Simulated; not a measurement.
For rutile CrO2, LDA (plane waves, PAW) gives:

* **lattice constant a**: 4.353 Å
* **lattice parameter c**: 2.856 Å
* **local magnetic moment on Cr** (within a region around the atom, not the total per formula unit): 1.64 μB

Question: What does HSE06 (plane waves, PAW) give for the same quantities?

Answer: 
- lattice constant a: 4.368 Å (rises by 0.3 %)
- lattice parameter c: 2.922 Å (rises by 2.3 %)
- local magnetic moment on Cr: 1.81 μB (goes up by 0.17 μB)

For comparison: lattice constant a 4.419 Å (measured, room temperature, not corrected to a static lattice; as tabulated in Hiroi (2015), arXiv:1503.02262); lattice parameter c 2.915 Å (measured, room temperature, no zero-point or thermal correction; as tabulated in Hiroi (2015), arXiv:1503.02262).

Changes are worked out from the printed values.

Unless a cell is named, each level is at its own relaxed cell (LDA 9.02, HSE06 9.29 Å³/atom).

Spin-polarised runs: LDA (parallel moments), HSE06 (parallel moments).

The program's density-functional and Hartree–Fock values are scalar-relativistic unless marked +SOC, with PAW data made under PBE.
